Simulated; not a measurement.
## Where is the permittivity negative?

Between its transverse and longitudinal optical frequencies a polar crystal has a negative permittivity, reflects like a metal and carries surface phonon polaritons.

The yardstick is 3C-SiC. Cubic crystals with one infrared-active mode.

**Data**

Computed with a plane-wave PAW program. ω_TO: PBE, linear response at the zone centre; ε∞, ε₀: PBE, linear response, mean over directions (which differ by under 30 %).

The figures follow from the printed values by these rules: Lyddane–Sachs–Teller: ω_LO = ω_TO √(ε₀/ε∞); surface mode against vacuum, where ε = −1: ω_TO √((ε₀ + 1)/(ε∞ + 1)); wavelength = 10⁴/wavenumber; width = (ω_LO − ω_TO)/ω_TO.

| crystal | ω_TO (cm⁻¹) | ε∞ | ε₀ (static) | measured ω_TO (cm⁻¹) | ω_LO by LST (cm⁻¹) | surface mode (cm⁻¹) | surface-mode wavelength (μm) | band width (%) |
|---|---|---|---|---|---|---|---|---|
| CsBr (CsCl type) | 55 | 2.93 | 9.63 | 73 | 99.7 | 90.5 | 110 | 81 |
| CsI (CsCl type) | 47 | 3.20 | 9.25 | 64 | 79.9 | 73.4 | 136 | 70 |
| 3C-SiC, reference | 775 | 7.01 | 10.4 | 796 | 944.0 | 924.6 | 10.8 | 22 |
| CsCl (CsCl type) | 74 | 2.74 | 10.3 | 106 | 143.5 | 128.6 | 77.8 | 94 |

Runs started from generated or typed cells of the structure named: 3C-SiC; CsCl. Spin–orbit coupling is left out unless named.

**Worked example**

Worked for CsCl:

- ω_LO = 74 × √(10.3/2.74) = 143.5 cm⁻¹
- surface mode: 74 × √((10.3 + 1)/(2.74 + 1)) = 128.6 cm⁻¹
- surface-mode wavelength: 10⁴/128.6 = 77.8 μm
- band width: 100 × (143.5 − 74)/74 = 94 %

**Result**

Ranking by band width, highest first: CsCl (94 ± 6.2), CsBr (81 ± 5.8), CsI (70 ± 5.5), 3C-SiC (22 ± 3.9). The ± follows from allowances picked for this note (ω_TO 3 %, ε∞ 4 %, ε₀ 5 %, 0.5 % on the figure itself), carried to first order and added in quadrature; ≈ joins neighbours closer than their two ± added in quadrature. On this figure 3 of 3 candidates do clearly better than the reference.

Pareto front for high band width and low surface-mode wavelength: 3C-SiC (22, 10.8); CsCl (94, 77.8). The reference is on the front.

ω_TO, computed minus measured: CsBr −25 %, CsI −27 %, 3C-SiC −3 %, CsCl −30 %. The miss passes 2.5 times the allowance (10 % at least for gaps, and where none is set) for CsBr, CsI, CsCl; the cause may lie in the method, in the phase or state computed, or in the measured entry. First-placed CsCl is among the rows that miss most. Too low an ω_TO also raises ε₀, whose lattice part goes as 1/ω_TO², so the band widths of the three caesium halides are probably too large by more than their ±.

**Caveats**

Damping, which sets the quality of the modes, is not computed. Where several phases of a formula are at hand, those over 0.1 eV/atom above the lowest were not drawn (by r²SCAN where it compared them, else by the largest value; a layered or molecular lowest phase counts only with a dispersion term); other phases could lie lower still. The rows are a sample and no shortlist: familiar crystals first, some related and some not, whatever their agreement with measurement; tables with many equal figures were not kept. Limits of the draw: cubic crystals with one polar mode, ε₀ over 1.03 ε∞; for ε, a gap over 0.5 eV at its level, values under 300, no layered crystals; no unfamiliar magnets, and cubic perovskites only if shown or known to be stable. As a rule kept out of such tables: 4f compounds, open-shell compounds run without a Hubbard term, cells found unstable in the tests at hand, cells close to a higher symmetry, and runs set to a pressure or over 12 % in volume from the crystal's fullest run.

A measured value of the kinds listed is shown where the reference table holds a checked lead value of that kind for the structure, not marked there as doubtful, approximate or recalled, whatever its agreement with ours; values from the Materials Project, the COD, web pages and sources after 2024 are not used, and direct gaps only where our runs find the gap direct. Measured values: CsBr ω_TO (printed as 1e13 Hz, an angular frequency; temperature not stated), as given in Stupka 2014, arXiv:1601.08107. CsI ω_TO (temperature not stated), CsCl ω_TO (temperature not stated), as given in arXiv:cond-mat/9408044. 3C-SiC ω_TO (temperature not stated), as given in Wang et al. 1996, arXiv:mtrl-th/9510002. Differences from them hold thermal and zero-point effects unless the basis says static lattice.
